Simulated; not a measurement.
According to the unnamed program at the PBEsol level (PAW), Si2N2O in the orthorhombic phase (Cmc2_1; Si on 8b, N on 8b, O on 4a) relaxes to a = 8.921 Å, b = 5.517 Å, c = 4.865 Å. Si has 4 nearest neighbours from 1.63 Å (tetrahedral); N has 3 nearest neighbours from 1.73 Å (trigonal planar); O has 2 nearest neighbours from 1.63 Å (bent). Against the elements it lies at -1714 meV/atom, with no fitted shifts.

It is gapped at this level: 4.94 eV (direct). The valence maximum lies at Γ and the conduction minimum at Γ. The screened hybrid HSE06 puts the gap at 6.54 eV. Electrons at the band edge weigh 0.43, 0.46, 0.49 mₑ (principal values). The hole mass is 1.7, 2.6, 3.4 mₑ (principal values).

The elastic constants imply a Debye temperature near 830 K. Born charges are Si +3.33, N -2.34, O -1.99 e. Bader charges are Si +3.16, N -2.34, O -1.66 e.

Measured, for comparison: gap (eV) 5.40 [optical gap; temperature not stated; as given in arXiv:2009.06932] against 4.94; HSE06 6.54; ΔH_f (eV/atom) -1.96 [room temperature; 298 K; as given in McBride, Gordon, Reno, NASA TM-4513 (1993)] against -1.71. The calculation is for a static lattice.

The first step of the workflow began from a Materials Project structure, measured or hypothetical; the Crystallography Open Database files this formula in space group No. 36, but the cells were not matched. Whether it is the stable phase at ambient conditions was not checked. The PBEsol relaxation kept the symmetry of its start; its stability against distortions is not shown here. The references are the lowest solids computed at this level, not always the standard phases (solids in place of the gases).

Potentials: the later of the program's two PAW sets.
